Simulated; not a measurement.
# BSi₂ (quartet): PBE, r2SCAN, PBE0, B3LYP, wB97M-V, B2PLYP over vertical spin and charge gaps, cc-pVTZ, part 2 of 3

Gaussian basis; cc-pVTZ, all electrons in the functionals, frozen cores in the correlation of double hybrids and RPA. Earlier steps stand in the parts before.

**15. PBE0, charge 1, triplet**

Contents of in.yaml:

```yaml
crystal:
  periodic: [false, false, false]
  atoms:
    - {symbol: Si, position_ang: [0.000000, 0.000000, 1.954501]}
    - {symbol: B, position_ang: [0.000000, 0.000000, 0.000000]}
    - {symbol: Si, position_ang: [0.000000, 0.000000, -1.954501]}
basis:
  gaussian: {orbitals: cc-pVTZ}
total_charge: 1
magnetization: {spin_polarized: true, initial_magnetization: 2}
hamiltonian: {xc: {name: PBE0}}
output: {orbitals: {seedname: orbitals}}
```

On the command line:

```
$ dft run in.yaml --threads 2 --pin off --events-out ev --progress --plain --max-ram 24576MiB --backend cuda --devices 0, --max-vram 18GiB
```

The log of the run, cut to the lines that bear on the results:

```text
Functional definition: PBE0
  name "PBE0"
  cite "Adamo & Barone, J. Chem. Phys. 110, 6158 (1999) doi:10.1063/1.478522"
  cite "Perdew, Burke & Ernzerhof, Phys. Rev. Lett. 77, 3865 (1996) doi:10.1103/PhysRevLett.77.3865"
  parent pbe
[...]
780 factors; their error is unknown
[...]
mean field -16411.41041905 eV, -603.1082088466 hartree, gradient 2.1e-5 eV, S^2 2.008459; 6 other end points of the search recorded, 0 dependent functions left out
reference -16411.41044421 eV, -603.1082097712 hartree; 17, 15 occupied and 81, 83 virtual orbitals, 780 factors
Total energy: -16411.41044421 eV, -603.1082097712 hartree
```

It took 7.5 s on 1 × H100 (card shared with other runs) with 2 threads of AMD EPYC 7R13, shared host; peak host memory 0.77 GiB.

From the report: ⟨S²⟩ of the determinant 2.008 (pure triplet: 2.00).

From charge 0, quartet: +683.1 kJ/mol.

Orbitals, density, ELF and potential are computed afterwards from the orbital file.

Frontier orbitals at PBE0/cc-pVTZ (alpha spin), with the share of their density that lies nearest to each atom:

| orbital | energy (eV) | lies on |
| --- | --- | --- |
| HOMO-1 | -12.39 | B2 55 %; Si1, Si3 about 22 % each |
| HOMO | -12.26 | Si1, Si3 about 36 % each; B2 28 % |
| LUMO | -8.92 | Si1, Si3 about 46 % each; B2 8 % |

ELF in a plane through or near 3 of the atoms.

Ten even steps from '0' (0.00) to '9' (1.00):
```
0000000000000000000000000000
0000000000000000000000000000
0000233210001111000123320000
0014676421112332111246764100
0026887631223333221367886200
0069999753455555543589998600
0289999744677557764479999820
0499997102787447872016999940
0599992351695116970632999961
0699992783594653951781999961
1699992773594663951581999961
0599992361695106961642999961
0499996213787447872126999940
0289999744676557764479999820
0069999753455555543589998600
0026887631223333211367886200
0014676421112332111246764100
0000233210001111000123320000
0000000000000000000000000000
0000000000000000000000000000
```
The map spans 9.1 Å across and 5.2 Å up, centred on the molecule. Atoms in the plane (x, y in Å): Si1 (2.0, 0.0), B2 (0.0, 0.0), Si3 (-2.0, 0.0).

log10 of the density (e/Å³) in the same plane.

Ten even steps from ' ' (-4.0) to '@' (1.8):
```
      ....................::::....................      
    ......::::::::::::::::::::::::::::::::::::......    
  ....::::::--------------------------------::::::....  
  ..::::----======------========------======----::::..  
....::----====================================----::....
..::----====++++++++==++++++++++++==++++++++====----::..
..::--====++++++++++++++++++++++++++++++++++++====--::..
::::--==++++********************************++++==--::::
::::====++++**%%%%********####********%%##**++++====::::
::--====++**##@@@@##****##%%%%******##@@%%##**++====--::
::--====++**##@@@@##****##%%%%##****##@@@@##**++====--::
::::====++++**##%%********************%%##**++++====::::
::::--==++++********************************++++==--::::
..::--====++++++++++++++++++++++++++++++++++++====--::..
..::----====++++++++==++++++++++++==++++++++====----::..
....::----====================================----::....
  ..::::----======------========------======----::::..  
  ....::::::--------------------------------::::::....  
    ......::::::::::::::::::::::::::::::::::::......    
        ........................................        
```
The map spans 9.1 Å across and 5.2 Å up, centred on the molecule. Atoms in the plane (x, y in Å): Si1 (2.0, 0.0), B2 (0.0, 0.0), Si3 (-2.0, 0.0).


The spin density lies nearest to B2 55 %; Si1, Si3 about 22 % each.

**16. PBE0, charge 1, quintet**

in.yaml, as its differences from that of step 15:

```diff
@@ -9,3 +9,3 @@
 total_charge: 1
-magnetization: {spin_polarized: true, initial_magnetization: 2}
+magnetization: {spin_polarized: true, initial_magnetization: 4}
 hamiltonian: {xc: {name: PBE0}}
```

Same command.

The log of the run, cut to the lines that bear on the results:

```text
Functional definition: PBE0
  name "PBE0"
  cite "Adamo & Barone, J. Chem. Phys. 110, 6158 (1999) doi:10.1063/1.478522"
  cite "Perdew, Burke & Ernzerhof, Phys. Rev. Lett. 77, 3865 (1996) doi:10.1103/PhysRevLett.77.3865"
  parent pbe
[...]
780 factors; their error is unknown
[...]
mean field -16410.15226635 eV, -603.0619725875 hartree, gradient 2.5e-5 eV, S^2 6.003472; 4 other end points of the search recorded, 0 dependent functions left out
reference -16410.15229199 eV, -603.0619735298 hartree; 18, 14 occupied and 80, 84 virtual orbitals, 780 factors
Total energy: -16410.15229199 eV, -603.0619735298 hartree
```

It took 4.2 s on 1 × H100 (card shared with other runs) with 2 threads of AMD EPYC 7R13, shared host; peak host memory 0.78 GiB.

From the report: ⟨S²⟩ of the determinant 6.003 (pure quintet: 6.00).

From charge 0, quartet: +804.5 kJ/mol.

**17. B3LYP, charge 0, quartet**

in.yaml, as its differences from that of step 16:

```diff
@@ -8,5 +8,3 @@
   gaussian: {orbitals: cc-pVTZ}
-total_charge: 1
-magnetization: {spin_polarized: true, initial_magnetization: 4}
-hamiltonian: {xc: {name: PBE0}}
-output: {orbitals: {seedname: orbitals}}
+magnetization: {spin_polarized: true, initial_magnetization: 3}
+hamiltonian: {xc: {name: B3LYP}}
```

Launched as before.

The log of the run, cut to the lines that bear on the results:

```text
Functional definition: B3LYP
  name "B3LYP"
  cite "Stephens, Devlin, Chabalowski & Frisch, J. Phys. Chem. 98, 11623 (1994) doi:10.1021/j100096a001"
  cite "Becke, Phys. Rev. A 38, 3098 (1988) doi:10.1103/PhysRevA.38.3098"
  cite "Lee, Yang & Parr, Phys. Rev. B 37, 785 (1988) doi:10.1103/PhysRevB.37.785"
  cite "Vosko, Wilk & Nusair, Can. J. Phys. 58, 1200 (1980) doi:10.1139/p80-159"
[...]
780 factors; their error is unknown
[...]
mean field -16427.16045470 eV, -603.6870119809 hartree, gradient 3.5e-6 eV, S^2 3.760314; 8 other end points of the search recorded, 0 dependent functions left out
reference -16427.16064765 eV, -603.6870190718 hartree; 18, 15 occupied and 80, 83 virtual orbitals, 780 factors
Total energy: -16427.16064765 eV, -603.6870190718 hartree
```

Wall time 9 s (1 × H100 (card shared with other runs) with 2 threads of AMD EPYC 7R13, shared host); peak host memory 0.76 GiB.

From the report: ⟨S²⟩ of the determinant 3.760 (pure quartet: 3.75).

**18. B3LYP, charge 0, doublet**

in.yaml, as its differences from that of step 17:

```diff
@@ -8,3 +8,3 @@
   gaussian: {orbitals: cc-pVTZ}
-magnetization: {spin_polarized: true, initial_magnetization: 3}
+magnetization: {spin_polarized: true, initial_magnetization: 1}
 hamiltonian: {xc: {name: B3LYP}}
```

The command is unchanged.

The log of the run, cut to the lines that bear on the results:

```text
Functional definition: B3LYP
  name "B3LYP"
  cite "Stephens, Devlin, Chabalowski & Frisch, J. Phys. Chem. 98, 11623 (1994) doi:10.1021/j100096a001"
  cite "Becke, Phys. Rev. A 38, 3098 (1988) doi:10.1103/PhysRevA.38.3098"
  cite "Lee, Yang & Parr, Phys. Rev. B 37, 785 (1988) doi:10.1103/PhysRevB.37.785"
  cite "Vosko, Wilk & Nusair, Can. J. Phys. 58, 1200 (1980) doi:10.1139/p80-159"
[...]
780 factors; their error is unknown
[...]
mean field -16427.91446164 eV, -603.7147212249 hartree, gradient 5.4e-6 eV, S^2 0.752584; 5 other end points of the search recorded, 0 dependent functions left out
reference -16427.91465446 eV, -603.7147283108 hartree; 17, 16 occupied and 81, 82 virtual orbitals, 780 factors
Total energy: -16427.91465446 eV, -603.7147283108 hartree
```

It took 10 s on 1 × H100 (card shared with other runs) with 2 threads of AMD EPYC 7R13, shared host; peak host memory 0.77 GiB.

From the report: ⟨S²⟩ of the determinant 0.753 (pure doublet: 0.75).

From charge 0, quartet: -72.8 kJ/mol.

**19. B3LYP, charge 0, sextet**

in.yaml, as its differences from that of step 18:

```diff
@@ -8,3 +8,3 @@
   gaussian: {orbitals: cc-pVTZ}
-magnetization: {spin_polarized: true, initial_magnetization: 1}
+magnetization: {spin_polarized: true, initial_magnetization: 5}
 hamiltonian: {xc: {name: B3LYP}}
```

The command is unchanged.

The log of the run, cut to the lines that bear on the results:

```text
Functional definition: B3LYP
  name "B3LYP"
  cite "Stephens, Devlin, Chabalowski & Frisch, J. Phys. Chem. 98, 11623 (1994) doi:10.1021/j100096a001"
  cite "Becke, Phys. Rev. A 38, 3098 (1988) doi:10.1103/PhysRevA.38.3098"
  cite "Lee, Yang & Parr, Phys. Rev. B 37, 785 (1988) doi:10.1103/PhysRevB.37.785"
  cite "Vosko, Wilk & Nusair, Can. J. Phys. 58, 1200 (1980) doi:10.1139/p80-159"
[...]
780 factors; their error is unknown
[...]
mean field -16425.91485957 eV, -603.6412372043 hartree, gradient 1.5e-5 eV, S^2 8.752168; 1 other end points of the search recorded, 0 dependent functions left out
reference -16425.91505230 eV, -603.6412442871 hartree; 19, 14 occupied and 79, 84 virtual orbitals, 780 factors
Total energy: -16425.91505230 eV, -603.6412442871 hartree
```

Run time: 6.5 s. Hardware: 1 × H100 (card shared with other runs) with 2 threads of AMD EPYC 7R13, shared host; peak host memory 0.76 GiB.

From the report: ⟨S²⟩ of the determinant 8.752 (pure sextet: 8.75).

From charge 0, quartet: +120.2 kJ/mol.

**20. B3LYP, charge 1, triplet**

in.yaml, as its differences from that of step 19:

```diff
@@ -8,3 +8,4 @@
   gaussian: {orbitals: cc-pVTZ}
-magnetization: {spin_polarized: true, initial_magnetization: 5}
+total_charge: 1
+magnetization: {spin_polarized: true, initial_magnetization: 2}
 hamiltonian: {xc: {name: B3LYP}}
```

Same command.

The log of the run, cut to the lines that bear on the results:

```text
Functional definition: B3LYP
  name "B3LYP"
  cite "Stephens, Devlin, Chabalowski & Frisch, J. Phys. Chem. 98, 11623 (1994) doi:10.1021/j100096a001"
  cite "Becke, Phys. Rev. A 38, 3098 (1988) doi:10.1103/PhysRevA.38.3098"
  cite "Lee, Yang & Parr, Phys. Rev. B 37, 785 (1988) doi:10.1103/PhysRevB.37.785"
  cite "Vosko, Wilk & Nusair, Can. J. Phys. 58, 1200 (1980) doi:10.1139/p80-159"
[...]
780 factors; their error is unknown
[...]
mean field -16420.24468495 eV, -603.4328621302 hartree, gradient 1.7e-5 eV, S^2 2.005377; 5 other end points of the search recorded, 0 dependent functions left out
reference -16420.24489171 eV, -603.4328697287 hartree; 17, 15 occupied and 81, 83 virtual orbitals, 780 factors
Total energy: -16420.24489171 eV, -603.4328697287 hartree
```

It took 8 s on 1 × H100 (card shared with other runs) with 2 threads of AMD EPYC 7R13, shared host; peak host memory 0.77 GiB.

From the report: ⟨S²⟩ of the determinant 2.005 (pure triplet: 2.00).

From charge 0, quartet: +667.3 kJ/mol.

**21. B3LYP, charge 1, quintet**

in.yaml, as its differences from that of step 20:

```diff
@@ -9,3 +9,3 @@
 total_charge: 1
-magnetization: {spin_polarized: true, initial_magnetization: 2}
+magnetization: {spin_polarized: true, initial_magnetization: 4}
 hamiltonian: {xc: {name: B3LYP}}
```

Same command.

The log of the run, cut to the lines that bear on the results:

```text
Functional definition: B3LYP
  name "B3LYP"
  cite "Stephens, Devlin, Chabalowski & Frisch, J. Phys. Chem. 98, 11623 (1994) doi:10.1021/j100096a001"
  cite "Becke, Phys. Rev. A 38, 3098 (1988) doi:10.1103/PhysRevA.38.3098"
  cite "Lee, Yang & Parr, Phys. Rev. B 37, 785 (1988) doi:10.1103/PhysRevB.37.785"
  cite "Vosko, Wilk & Nusair, Can. J. Phys. 58, 1200 (1980) doi:10.1139/p80-159"
[...]
780 factors; their error is unknown
[...]
mean field -16418.83242823 eV, -603.3809626530 hartree, gradient 1.2e-5 eV, S^2 6.002915; 3 other end points of the search recorded, 0 dependent functions left out
reference -16418.83262941 eV, -603.3809700464 hartree; 18, 14 occupied and 80, 84 virtual orbitals, 780 factors
Total energy: -16418.83262941 eV, -603.3809700464 hartree
```

Wall time 5.5 s (1 × H100 (card shared with other runs) with 2 threads of AMD EPYC 7R13, shared host); peak host memory 0.76 GiB.

From the report: ⟨S²⟩ of the determinant 6.003 (pure quintet: 6.00).

From charge 0, quartet: +803.5 kJ/mol.

**22. wB97M-V, charge 0, quartet**

in.yaml, as its differences from that of step 21:

```diff
@@ -8,4 +8,4 @@
   gaussian: {orbitals: cc-pVTZ}
-total_charge: 1
-magnetization: {spin_polarized: true, initial_magnetization: 4}
-hamiltonian: {xc: {name: B3LYP}}
+magnetization: {spin_polarized: true, initial_magnetization: 3}
+hamiltonian: {xc: {name: wB97M-V}}
+output: {orbitals: {seedname: orbitals}}
```

Launched as before.

The log of the run, cut to the lines that bear on the results:

```text
Functional definition: wB97M-V
  name "wB97M-V"
  cite "Mardirossian & Head-Gordon, J. Chem. Phys. 144, 214110 (2016) doi:10.1063/1.4952647"
  cite "Becke, J. Chem. Phys. 107, 8554 (1997) doi:10.1063/1.475007"
  cite "Vydrov & Van Voorhis, J. Chem. Phys. 133, 244103 (2010) doi:10.1063/1.3521275"
  # Of w^i u^j: cxij and so on, Table III.
[...]
  gx(w, u) = 1 - cx + cx01*u + cx10*w
[...]
      + integral(e_c_pw_mod_opposite_spin*gos(b97_w_opposite, b97_u_opposite)) + vv10(b, c)
780 factors; their error is unknown
143 factors; integrals over basis functions are off by at most 1.3e-4 eV
[...]
mean field -16424.75571496 eV, -603.5986394256 hartree, gradient 1.6e-5 eV, S^2 3.755426; 5 other end points of the search recorded, 0 dependent functions left out
reference -16424.75574707 eV, -603.5986406056 hartree; 18, 15 occupied and 80, 83 virtual orbitals, 780 factors
Total energy: -16424.75574707 eV, -603.5986406056 hartree
```

Run time: 10 s. Hardware: 1 × H100 (card shared with other runs) with 2 threads of AMD EPYC 7R13, shared host; peak host memory 0.84 GiB.

From the report: ⟨S²⟩ of the determinant 3.755 (pure quartet: 3.75).

**23. wB97M-V, charge 0, doublet**

in.yaml, as its differences from that of step 22:

```diff
@@ -8,3 +8,3 @@
   gaussian: {orbitals: cc-pVTZ}
-magnetization: {spin_polarized: true, initial_magnetization: 3}
+magnetization: {spin_polarized: true, initial_magnetization: 1}
 hamiltonian: {xc: {name: wB97M-V}}
```

The command is unchanged.

The log of the run, cut to the lines that bear on the results:

```text
Functional definition: wB97M-V
  name "wB97M-V"
  cite "Mardirossian & Head-Gordon, J. Chem. Phys. 144, 214110 (2016) doi:10.1063/1.4952647"
  cite "Becke, J. Chem. Phys. 107, 8554 (1997) doi:10.1063/1.475007"
  cite "Vydrov & Van Voorhis, J. Chem. Phys. 133, 244103 (2010) doi:10.1063/1.3521275"
  # Of w^i u^j: cxij and so on, Table III.
[...]
  gx(w, u) = 1 - cx + cx01*u + cx10*w
[...]
      + integral(e_c_pw_mod_opposite_spin*gos(b97_w_opposite, b97_u_opposite)) + vv10(b, c)
780 factors; their error is unknown
143 factors; integrals over basis functions are off by at most 1.3e-4 eV
[...]
mean field -16425.34631662 eV, -603.6203436363 hartree, gradient 1.1e-5 eV, S^2 1.035471; 9 other end points of the search recorded, 0 dependent functions left out
reference -16425.34634921 eV, -603.6203448337 hartree; 17, 16 occupied and 81, 82 virtual orbitals, 780 factors
Total energy: -16425.34634921 eV, -603.6203448337 hartree
```

Wall time 13 s (1 × H100 (card shared with other runs) with 2 threads of AMD EPYC 7R13, shared host); peak host memory 0.84 GiB.

From the report: ⟨S²⟩ of the determinant 1.035 (pure doublet: 0.75).

From charge 0, quartet: -57.0 kJ/mol.

**24. wB97M-V, charge 0, sextet**

in.yaml, as its differences from that of step 23:

```diff
@@ -8,4 +8,4 @@
   gaussian: {orbitals: cc-pVTZ}
-magnetization: {spin_polarized: true, initial_magnetization: 1}
+magnetization: {spin_polarized: true, initial_magnetization: 5}
 hamiltonian: {xc: {name: wB97M-V}}
-output: {orbitals: {seedname: orbitals}}
+output: {forces: true, orbitals: {seedname: orbitals}}
```

The command is unchanged.

The log of the run:

```text
Functional definition: wB97M-V
  name "wB97M-V"
  cite "Mardirossian & Head-Gordon, J. Chem. Phys. 144, 214110 (2016) doi:10.1063/1.4952647"
  cite "Becke, J. Chem. Phys. 107, 8554 (1997) doi:10.1063/1.475007"
  cite "Vydrov & Van Voorhis, J. Chem. Phys. 133, 244103 (2010) doi:10.1063/1.3521275"
  # Of w^i u^j: cxij and so on, Table III.
  parameter omega = 0.3/bohr
  parameter cx = 0.15
  parameter cx01 = 1.007
  parameter cx10 = 0.259
  parameter css00 = 0.443
  parameter css04 = -1.437
  parameter css10 = -4.535
  parameter css20 = -3.390
  parameter css43 = 4.278
  parameter cos00 = 1.000
  parameter cos10 = 1.358
  parameter cos20 = 2.924
  parameter cos21 = -8.812
  parameter cos60 = -1.390
  parameter cos61 = 9.142
  parameter b = 6.0
  parameter c = 0.01
  gx(w, u) = 1 - cx + cx01*u + cx10*w
  gss(w, u) = css00 + css04*u^4 + css10*w + css20*w^2 + css43*w^4*u^3
  gos(w, u) = cos00 + cos10*w + (cos20 + cos21*u)*w^2 + (cos60 + cos61*u)*w^6
  exchange = spin_sum(e_x_unif_sr(omega)*gx(b97_w, b97_u_x)) + cx*exact_x_sr(omega) + exact_x_lr(omega)
  correlation = spin_sum(e_c_pw_mod_same_spin*gss(b97_w, b97_u_same))
      + integral(e_c_pw_mod_opposite_spin*gos(b97_w_opposite, b97_u_opposite)) + vv10(b, c)
780 factors; their error is unknown
143 factors; integrals over basis functions are off by at most 1.3e-4 eV
mean field evaluation 1: about -16422.9112 eV, gradient 6.2e0 eV
mean field evaluation 2: about -16423.1595 eV, gradient 3.4e0 eV
mean field evaluation 4: about -16423.2614 eV, gradient 1.7e-1 eV
mean field evaluation 8: about -16423.2857 eV, gradient 2.5e-2 eV
mean field evaluation 16: about -16423.2857 eV, gradient 5.4e-5 eV
mean field -16423.28569623 eV, -603.5446172336 hartree, gradient 1.4e-6 eV, S^2 8.752547; 1 other end points of the search recorded, 0 dependent functions left out
the calculation of the forces begins
reference -16423.28572722 eV, -603.5446183724 hartree; 19, 14 occupied and 79, 84 virtual orbitals, 780 factors
Total energy: -16423.28572722 eV, -603.5446183724 hartree
Atom 0 at     0.000000     0.000000     1.954501 Å, force    -0.000000    -0.000000     0.386371 eV/Å
Atom 1 at     0.000000     0.000000     0.000000 Å, force    -0.000000     0.000000    -0.000000 eV/Å
Atom 2 at     0.000000     0.000000    -1.954501 Å, force     0.000000    -0.000000    -0.386371 eV/Å
Dipole moment:    -0.000000     0.000000     0.000000 e Å
```

Run time: 4 s. Hardware: 1 × H100 (card shared with other runs) with 2 threads of AMD EPYC 7R13, shared host; peak host memory 0.84 GiB.

From the report: ⟨S²⟩ of the determinant 8.753 (pure sextet: 8.75).

From charge 0, quartet: +141.8 kJ/mol.

**25. wB97M-V, charge 1, triplet**

in.yaml, as its differences from that of step 24:

```diff
@@ -8,4 +8,5 @@
   gaussian: {orbitals: cc-pVTZ}
-magnetization: {spin_polarized: true, initial_magnetization: 5}
+total_charge: 1
+magnetization: {spin_polarized: true, initial_magnetization: 2}
 hamiltonian: {xc: {name: wB97M-V}}
-output: {forces: true, orbitals: {seedname: orbitals}}
+output: {orbitals: {seedname: orbitals}}
```

Same command.

The log of the run, cut to the lines that bear on the results:

```text
Functional definition: wB97M-V
  name "wB97M-V"
  cite "Mardirossian & Head-Gordon, J. Chem. Phys. 144, 214110 (2016) doi:10.1063/1.4952647"
  cite "Becke, J. Chem. Phys. 107, 8554 (1997) doi:10.1063/1.475007"
  cite "Vydrov & Van Voorhis, J. Chem. Phys. 133, 244103 (2010) doi:10.1063/1.3521275"
  # Of w^i u^j: cxij and so on, Table III.
[...]
  gx(w, u) = 1 - cx + cx01*u + cx10*w
[...]
      + integral(e_c_pw_mod_opposite_spin*gos(b97_w_opposite, b97_u_opposite)) + vv10(b, c)
780 factors; their error is unknown
143 factors; integrals over basis functions are off by at most 1.3e-4 eV
[...]
mean field -16418.04342404 eV, -603.3519672839 hartree, gradient 1.6e-5 eV, S^2 2.004252; 5 other end points of the search recorded, 0 dependent functions left out
reference -16418.04345991 eV, -603.3519686021 hartree; 17, 15 occupied and 81, 83 virtual orbitals, 780 factors
Total energy: -16418.04345991 eV, -603.3519686021 hartree
```

Run time: 12 s. Hardware: 1 × H100 (card shared with other runs) with 2 threads of AMD EPYC 7R13, shared host; peak host memory 0.84 GiB.

From the report: ⟨S²⟩ of the determinant 2.004 (pure triplet: 2.00).

From charge 0, quartet: +647.6 kJ/mol.

**26. wB97M-V, charge 1, quintet**

in.yaml, as its differences from that of step 25:

```diff
@@ -9,3 +9,3 @@
 total_charge: 1
-magnetization: {spin_polarized: true, initial_magnetization: 2}
+magnetization: {spin_polarized: true, initial_magnetization: 4}
 hamiltonian: {xc: {name: wB97M-V}}
```

Same command.

The log of the run, cut to the lines that bear on the results:

```text
Functional definition: wB97M-V
  name "wB97M-V"
  cite "Mardirossian & Head-Gordon, J. Chem. Phys. 144, 214110 (2016) doi:10.1063/1.4952647"
  cite "Becke, J. Chem. Phys. 107, 8554 (1997) doi:10.1063/1.475007"
  cite "Vydrov & Van Voorhis, J. Chem. Phys. 133, 244103 (2010) doi:10.1063/1.3521275"
  # Of w^i u^j: cxij and so on, Table III.
[...]
  gx(w, u) = 1 - cx + cx01*u + cx10*w
[...]
      + integral(e_c_pw_mod_opposite_spin*gos(b97_w_opposite, b97_u_opposite)) + vv10(b, c)
780 factors; their error is unknown
143 factors; integrals over basis functions are off by at most 1.3e-4 eV
[...]
mean field -16416.35991146 eV, -603.2900993378 hartree, gradient 1.3e-5 eV, S^2 6.003206; 1 other end points of the search recorded, 0 dependent functions left out
reference -16416.35994607 eV, -603.2901006096 hartree; 18, 14 occupied and 80, 84 virtual orbitals, 780 factors
Total energy: -16416.35994607 eV, -603.2901006096 hartree
```

It took 8 s on 1 × H100 (card shared with other runs) with 2 threads of AMD EPYC 7R13, shared host; peak host memory 0.84 GiB.

From the report: ⟨S²⟩ of the determinant 6.003 (pure quintet: 6.00).

From charge 0, quartet: +810.1 kJ/mol.

(Part 2 of 3 ends here.)
